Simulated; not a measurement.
# SiNHO (singlet): correlated methods under varied settings at a displaced geometry (v2)

What do other methods and options give for SiNHO (singlet) at this geometry, and how long do they take?

Program: an electronic-structure code, Gaussian basis. Level of theory: the settings change from run to run. These are calculated values, not measurements.

20 further runs of the same task are left out: 7 that didn't finish, 13 set aside as unsound or not needed. Runs told in other sessions of the task aren't counted.

### 1 What is computed

The geometry is a PBE0/def2-TZVP stationary point (not a proven minimum) with its atoms shifted at random (size 0.100 Å).

4 atoms, charge 0, spin multiplicity 1.

Atoms are counted from 1 here; the program's logs count them from 0.

Bond lengths: N1–Si2 1.556 Å, N1–H4 0.974 Å, Si2–O3 1.522 Å. Angles: Si2–N1–H4 136.5°, N1–Si2–O3 163.9°.

### 2 CCSD(T) on RHF/STO-3G

The input, in.yaml:

```yaml
crystal:
  periodic: [false, false, false]
  atoms:
    - {symbol: N, position_ang: [0.102322, -0.137605, 1.538802]}
    - {symbol: Si, position_ang: [-0.062522, 0.083376, 0.007036]}
    - {symbol: O, position_ang: [0.014055, -0.052355, -1.506747]}
    - {symbol: H, position_ang: [0.097113, 0.420033, 2.337351]}
basis:
  gaussian: {orbitals: STO-3G}
magnetization: {spin_polarized: false}
correlation: {method: ccsd_t, electrons: outside_noble_gas}
scf: {omitted_lower_state_checks: [cluster_reference]}
output: {forces: true}
```

Launch:

```sh
> dft run in.yaml --threads 1 --pin off --events-out ev --progress --plain --max-ram 2393MiB
```

What it wrote:

```text
Functional definition: HF
  name "HF"
  cite "Fock, Z. Phys. 61, 126 (1930) doi:10.1007/BF01340294"
  parent pbe
  exchange = exact_x
  correlation = 0
these checks for a lower state are left out or cut short: cluster_reference
246 factors; integrals over basis functions are off by at most 2.9e-5 eV
mean field evaluation 1: about -11249.2217 eV, gradient 3.7e1 eV
mean field evaluation 2: about -11249.2517 eV, gradient 3.7e1 eV
mean field evaluation 4: about -11254.1461 eV, gradient 7.0e0 eV
mean field evaluation 8: about -11254.3147 eV, gradient 3.4e-2 eV
mean field -11254.31242332 eV, -413.5883531102 hartree, gradient 1.2e-6 eV, S^2 0.000000; 0 other end points of the search recorded, 0 dependent functions left out; unrestricted orbitals would lower it
7 core orbitals not correlated: weight in the atoms' cores, before any rotation towards them, 1.000 or more for the frozen orbitals, at most 0.000 for the correlated occupied ones
reference -11254.31242332 eV, -413.5883531102 hartree; 8, 8 occupied and 5, 5 virtual orbitals, 246 factors
second order -5.37405567 eV of doubles, -0.00000000 eV of singles
cycle   1  -4.47389884 eV  change    9.0e-1 eV  update   2.3e-1
cycle   2  -5.26406199 eV  change   -7.9e-1 eV  update   1.1e-1
cycle   3  -5.31196791 eV  change   -4.8e-2 eV  update   3.6e-2
cycle   4  -5.33157114 eV  change   -2.0e-2 eV  update   1.3e-2
cycle   5  -5.35026059 eV  change   -1.9e-2 eV  update   4.5e-3
cycle   6  -5.34777565 eV  change    2.5e-3 eV  update   1.9e-3
cycle   7  -5.34661485 eV  change    1.2e-3 eV  update   8.4e-4
cycle   8  -5.34724448 eV  change   -6.3e-4 eV  update   3.7e-4
cycle   9  -5.34737854 eV  change   -1.3e-4 eV  update   1.7e-4
cycle  10  -5.34730243 eV  change    7.6e-5 eV  update   7.4e-5
cycle  11  -5.34732505 eV  change   -2.3e-5 eV  update   3.7e-5
cycle  12  -5.34731481 eV  change    1.0e-5 eV  update   1.5e-5
cycle  13  -5.34731987 eV  change   -5.1e-6 eV  update   5.8e-6
cycle  14  -5.34732221 eV  change   -2.3e-6 eV  update   2.6e-6
perturbative correction -0.75736633 eV, -0.0278326994 hartree
the calculation of the forces begins
Total energy: -11260.41711187 eV, -413.8126962763 hartree
Atom 0 at     0.102322    -0.137605     1.538802 Å, force     0.613128    -4.003884    -1.478073 eV/Å
Atom 1 at    -0.062522     0.083376     0.007036 Å, force    -0.602921     1.821173     1.522768 eV/Å
Atom 2 at     0.014055    -0.052355    -1.506747 Å, force     0.232102    -0.758629    -3.298271 eV/Å
Atom 3 at     0.097113     0.420033     2.337351 Å, force    -0.242309     2.941340     3.253577 eV/Å
Dipole moment:    -0.059421     0.226512     0.172411 e Å
Checks for a lower state left out: cluster_reference
```

Wall time 0.33 s (1 thread of Arm Neoverse V1, shared host).

From the report: correlation -6.1047 eV; T1 0.037; largest double amplitude 0.09.

### 3 BCCD on RHF/cc-pVDZ

in.yaml, as its differences from that of step 2:

```diff
@@ -8,6 +8,7 @@
 basis:
-  gaussian: {orbitals: STO-3G}
+  gaussian: {orbitals: cc-pVDZ}
 magnetization: {spin_polarized: false}
-correlation: {method: ccsd_t, electrons: outside_noble_gas}
-scf: {omitted_lower_state_checks: [cluster_reference]}
+hamiltonian: {pseudopotentials: {relativity: scalar}}
+correlation: {method: bccd, electrons: all}
+scf: {lower_state_search: off}
 output: {forces: true}
```

Launched as before.

What it wrote:

```text
Functional definition: HF
  name "HF"
  cite "Fock, Z. Phys. 61, 126 (1930) doi:10.1007/BF01340294"
  parent pbe
  exchange = exact_x
  correlation = 0
these checks for a lower state are left out or cut short: starts, cluster_reference, orbital_swaps, neighbouring_geometries, increment
493 factors; integrals over basis functions are off by at most 8.6e-4 eV
mean field evaluation 1: about -11407.2413 eV, gradient 4.8e1 eV
mean field evaluation 2: about -11407.2460 eV, gradient 4.8e1 eV
mean field evaluation 4: about -11412.0332 eV, gradient 3.2e0 eV
mean field evaluation 8: about -11412.0684 eV, gradient 4.1e-1 eV
mean field -11412.06948471 eV, -419.3858181847 hartree, gradient 3.5e-6 eV, S^2 0.000000; 0 other end points of the search recorded, 0 dependent functions left out
reference -11412.06948471 eV, -419.3858181847 hartree; 15, 15 occupied and 36, 36 virtual orbitals, 493 factors
second order -12.57767762 eV of doubles, -0.00000000 eV of singles
cycle   1  -12.01892229 eV  change    5.6e-1 eV  update   1.4e-1
cycle   2  -12.46665974 eV  change   -4.5e-1 eV  update   6.3e-2
cycle   3  -12.58673298 eV  change   -1.2e-1 eV  update   2.9e-2
cycle   4  -12.58869081 eV  change   -2.0e-3 eV  update   1.1e-2
cycle   5  -12.57587863 eV  change    1.3e-2 eV  update   2.9e-3
cycle   6  -12.57491729 eV  change    9.6e-4 eV  update   1.6e-3
cycle   7  -12.57540885 eV  change   -4.9e-4 eV  update   6.5e-4
cycle   8  -12.57533373 eV  change    7.5e-5 eV  update   3.4e-4
cycle   9  -12.57520782 eV  change    1.3e-4 eV  update   1.4e-4
cycle  10  -12.57533635 eV  change   -1.3e-4 eV  update   5.9e-5
cycle  11  -12.57529000 eV  change    4.6e-5 eV  update   2.4e-5
cycle  12  -12.57531060 eV  change   -2.1e-5 eV  update   1.0e-5
cycle  13  -12.57531482 eV  change   -4.2e-6 eV  update   4.7e-6
cycle  14  -12.57531123 eV  change    3.6e-6 eV  update   1.9e-6
the calculation of the forces begins
Total energy: -11424.64479594 eV, -419.8479523484 hartree
Relativity: scalar
Atom 0 at     0.102322    -0.137605     1.538802 Å, force     0.050277    -1.299729    -0.658312 eV/Å
Atom 1 at    -0.062522     0.083376     0.007036 Å, force     0.257806     0.149140     0.086930 eV/Å
Atom 2 at     0.014055    -0.052355    -1.506747 Å, force    -0.184695    -0.036086    -1.039911 eV/Å
Atom 3 at     0.097113     0.420033     2.337351 Å, force    -0.123388     1.186676     1.611293 eV/Å
Dipole moment:    -0.093172     0.290104     0.470330 e Å
Checks for a lower state left out: starts, cluster_reference, orbital_swaps, neighbouring_geometries, increment
```

Run time: 7 s. Hardware: 1 thread of Arm Neoverse V1, shared host.

From the report: correlation -12.5753 eV; largest double amplitude 0.04.

### 4 MP2 on UHF/STO-3G

The input, in.yaml:

```yaml
crystal:
  periodic: [false, false, false]
  atoms:
    - {symbol: N, position_ang: [0.102322, -0.137605, 1.538802]}
    - {symbol: Si, position_ang: [-0.062522, 0.083376, 0.007036]}
    - {symbol: O, position_ang: [0.014055, -0.052355, -1.506747]}
    - {symbol: H, position_ang: [0.097113, 0.420033, 2.337351]}
basis:
  gaussian: {orbitals: STO-3G}
magnetization: {spin_polarized: true, initial_magnetization: 0}
correlation: {method: mp2, electrons: all}
accuracy: high
```

Launched as before.

What it wrote:

```text
Functional definition: HF
  name "HF"
  cite "Fock, Z. Phys. 61, 126 (1930) doi:10.1007/BF01340294"
  parent pbe
  exchange = exact_x
  correlation = 0
347 factors; integrals over basis functions are off by at most 2.9e-8 eV
mean field evaluation 1: about -11249.2143 eV, gradient 2.6e1 eV
mean field evaluation 2: about -11249.2479 eV, gradient 2.6e1 eV
mean field evaluation 4: about -11254.1464 eV, gradient 4.9e0 eV
mean field evaluation 8: about -11254.3150 eV, gradient 1.0e-3 eV
mean field evaluation 16: about -11254.3296 eV, gradient 3.2e-2 eV
mean field evaluation 32: about -11254.3195 eV, gradient 2.7e-1 eV
mean field -11254.32912448 eV, -413.5889668664 hartree, gradient 2.7e-8 eV, S^2 0.178390; 7 other end points of the search recorded, 0 dependent functions left out
reference -11254.32912448 eV, -413.5889668664 hartree; 15, 15 occupied and 5, 5 virtual orbitals, 347 factors
second order -5.08642440 eV of doubles, -0.00000000 eV of singles
Total energy: -11259.41554888 eV, -413.7758895154 hartree
```

Run time: 0.3 s. Hardware: 1 thread of Arm Neoverse V1, shared host.

From the report: ⟨S²⟩ of the determinant 0.178 (pure singlet: 0.00).

### 5 MP2 on UHF/cc-pVDZ

in.yaml, as its differences from that of step 4:

```diff
@@ -8,5 +8,5 @@
 basis:
-  gaussian: {orbitals: STO-3G}
+  gaussian: {orbitals: cc-pVDZ}
 magnetization: {spin_polarized: true, initial_magnetization: 0}
-correlation: {method: mp2, electrons: all}
-accuracy: high
+correlation: {method: mp2, electrons: outside_noble_gas}
+scf: {lower_state_search: light}
```

Launched as before.

What it wrote:

```text
Functional definition: HF
  name "HF"
  cite "Fock, Z. Phys. 61, 126 (1930) doi:10.1007/BF01340294"
  parent pbe
  exchange = exact_x
  correlation = 0
493 factors; integrals over basis functions are off by at most 8.5e-4 eV
mean field evaluation 1: about -11390.3220 eV, gradient 3.4e1 eV
mean field evaluation 2: about -11390.3777 eV, gradient 3.4e1 eV
mean field evaluation 4: about -11395.1910 eV, gradient 2.3e0 eV
mean field evaluation 8: about -11395.2371 eV, gradient 8.5e-2 eV
mean field evaluation 16: about -11394.8808 eV, gradient 2.3e0 eV
mean field -11395.23731152 eV, -418.7672472290 hartree, gradient 1.8e-6 eV, S^2 0.000000; 2 other end points of the search recorded, 0 dependent functions left out
7 core orbitals not correlated: weight in the atoms' cores, before any rotation towards them, 1.000 or more for the frozen orbitals, at most 0.000 for the correlated occupied ones
reference -11395.23731152 eV, -418.7672472290 hartree; 8, 8 occupied and 36, 36 virtual orbitals, 493 factors
second order -12.25474436 eV of doubles, -0.00000000 eV of singles
Total energy: -11407.49205588 eV, -419.2176007778 hartree
```

Wall time 0.6 s (1 thread of Arm Neoverse V1, shared host).

From the report: ⟨S²⟩ of the determinant 0.000 (pure singlet: 0.00).

### 6 BCCD/def2-mTZVP

The input, in.yaml:

```yaml
crystal:
  periodic: [false, false, false]
  atoms:
    - {symbol: N, position_ang: [0.102322, -0.137605, 1.538802]}
    - {symbol: Si, position_ang: [-0.062522, 0.083376, 0.007036]}
    - {symbol: O, position_ang: [0.014055, -0.052355, -1.506747]}
    - {symbol: H, position_ang: [0.097113, 0.420033, 2.337351]}
basis:
  gaussian: {orbitals: def2-mTZVP}
magnetization: {spin_polarized: false}
hamiltonian: {xc: {name: PBE}}
correlation: {method: bccd, electrons: outside_noble_gas}
accuracy: high
output: {forces: true}
```

The command is unchanged.

What it wrote:

```text
Functional definition: PBE
  name "PBE"
  cite "Perdew, Burke & Ernzerhof, Phys. Rev. Lett. 77, 3865 (1996) doi:10.1103/PhysRevLett.77.3865"
  parent pbe
  parameter kappa = 0.804
  parameter beta = 0.06672455060314922
  exchange = pbe_x(kappa = kappa, mu = beta*pi^2/3)
  correlation = pbe_c(beta = beta)
1158 factors; integrals over basis functions are off by at most 3.9e-9 eV
mean field evaluation 1: about -11402.4283 eV, gradient 1.1e2 eV
mean field evaluation 2: about -11402.4247 eV, gradient 1.1e2 eV
mean field evaluation 4: about -11420.9328 eV, gradient 3.3e1 eV
mean field evaluation 8: about -11423.5777 eV, gradient 6.6e-1 eV
mean field evaluation 16: about -11423.5777 eV, gradient 1.8e-5 eV
mean field evaluation 32: about -11390.5344 eV, gradient 3.6e1 eV
mean field -11423.57768402 eV, -419.8087367086 hartree, gradient 8.9e-8 eV, S^2 0.000000; 1 other end points of the search recorded, 0 dependent functions left out
7 core orbitals not correlated: weight in the atoms' cores, before any rotation towards them, 1.000 or more for the frozen orbitals, at most 0.000 for the correlated occupied ones
reference -11395.73924473 eV, -418.7856929344 hartree; 8, 8 occupied and 53, 53 virtual orbitals, 1158 factors
second order -14.18417876 eV of doubles, -0.85860892 eV of singles
cycle   1  -12.77486317 eV  change     2.2e0 eV  update   2.0e-1
cycle   2  -13.56114813 eV  change   -7.9e-1 eV  update   1.3e-1
cycle   3  -13.69768976 eV  change   -1.4e-1 eV  update   2.0e-2
cycle   4  -13.75299373 eV  change   -5.5e-2 eV  update   8.6e-3
cycle   5  -13.75521119 eV  change   -2.2e-3 eV  update   3.5e-3
cycle   6  -13.75776244 eV  change   -2.6e-3 eV  update   1.3e-3
cycle   7  -13.75818425 eV  change   -4.2e-4 eV  update   4.5e-4
cycle   8  -13.75778992 eV  change    3.9e-4 eV  update   2.2e-4
cycle   9  -13.75769891 eV  change    9.1e-5 eV  update   9.7e-5
cycle  10  -13.75778751 eV  change   -8.9e-5 eV  update   4.4e-5
cycle  11  -13.75770584 eV  change    8.2e-5 eV  update   2.2e-5
cycle  12  -13.75773374 eV  change   -2.8e-5 eV  update   1.2e-5
cycle  13  -13.75773928 eV  change   -5.5e-6 eV  update   4.8e-6
cycle  14  -13.75773792 eV  change    1.4e-6 eV  update   2.1e-6
cycle  15  -13.75774108 eV  change   -3.2e-6 eV  update   9.1e-7
cycle  16  -13.75774199 eV  change   -9.1e-7 eV  update   4.4e-7
cycle  17  -13.75774181 eV  change    1.8e-7 eV  update   1.8e-7
cycle  18  -13.75774186 eV  change   -5.3e-8 eV  update   1.0e-7
cycle  19  -13.75774180 eV  change    6.8e-8 eV  update   6.5e-8
cycle  20  -13.75774185 eV  change   -5.5e-8 eV  update   1.5e-7
cycle  21  -13.75774184 eV  change    1.1e-8 eV  update   5.0e-8
cycle  22  -13.75774184 eV  change   -2.9e-9 eV  update   2.1e-8
cycle  23  -13.75774183 eV  change    9.9e-9 eV  update   1.1e-8
cycle  24  -13.75774184 eV  change   -6.6e-9 eV  update   5.1e-9
cycle  25  -13.75774184 eV  change   9.6e-10 eV  update   2.8e-9
cycle  26  -13.75774184 eV  change  -4.0e-11 eV  update   1.3e-9
the calculation of the forces begins
Total energy: -11409.49698657 eV, -419.2912806216 hartree
Atom 0 at     0.102322    -0.137605     1.538802 Å, force    -0.064554    -0.860580    -1.295680 eV/Å
Atom 1 at    -0.062522     0.083376     0.007036 Å, force     0.400944    -0.162700    -0.436818 eV/Å
Atom 2 at     0.014055    -0.052355    -1.506747 Å, force    -0.241550     0.076663     0.207288 eV/Å
Atom 3 at     0.097113     0.420033     2.337351 Å, force    -0.094840     0.946617     1.525210 eV/Å
Dipole moment:    -0.110460     0.347354     0.496253 e Å
```

Wall time 27 s (1 thread of Arm Neoverse V1, shared host); peak memory 0.41 GiB.

From the report: correlation -13.7577 eV; largest double amplitude 0.04.

### 7 The runs in one table

```
                               level         correlated  functions  energy (eV)    time
               CCSD(T) on RHF/STO-3G  outside noble gas         20  -11260.4171  0.33 s
BCCD on RHF/cc-pVDZ (relativity set)                all         51  -11424.6448     7 s
                   MP2 on UHF/STO-3G                all         20  -11259.4155   0.3 s
                  MP2 on UHF/cc-pVDZ  outside noble gas         51  -11407.4921   0.6 s
   BCCD/def2-mTZVP (on PBE orbitals)  outside noble gas         68  -11409.4970    27 s
```

### 8 Summary of results

| quantity | value |
| --- | --- |
| runs | 5 |
| quickest | MP2 on UHF/STO-3G, 0.3 s |
| slowest | BCCD/def2-mTZVP (on PBE orbitals), 27 s |

What this shows: Total energies in different bases, with other cores or another treatment of relativity can't be set against each other. BCCD/def2-mTZVP (on PBE orbitals) took 90 times as long as MP2 on UHF/STO-3G; the jobs differ in more than the method.
